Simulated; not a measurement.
# 1T (CdI2-type) ZrS2

Level of theory: r²SCANh (PAW).

Run with plane-wave cutoff 520 eV, 9×9×4 k mesh (along the axes of the cell as run), Fermi–Dirac smearing 0.01 eV, scalar-relativistic PAW data made under PBE.

Cell (relaxed at this level):

```xyz
3
Lattice="1.8442 -3.1942 0.0000 1.8442 3.1942 0.0000 0.0000 0.0000 6.1048" Properties=species:S:1:pos:R:3 pbc="T T T"
Zr     0.0000     0.0000     0.0000
S      1.8442     1.0647     1.4327
S      1.8442    -1.0647     4.6721
```

- band gap = 1.95 eV
- smallest direct gap on the k points sampled = 2.59 eV

Measured, for comparison: band gap 1.7 eV (temperature not stated, no zero-point or thermal correction, fundamental, indirect, our sources range from 1.68 to 1.78; as tabulated in Rybak et al. (2022), arXiv:2210.12074).

Note: the cell comes from a level without a dispersion term, which matters for the spacing of layers, chains or molecules; the cell has widely spaced layers and the level no dispersion term, so their spacing and the moduli can rest on weak binding.

Spin–orbit coupling is not included.

Static lattice: no zero-point or thermal effects.

Cost on a shared machine: very roughly 80 core-minutes.
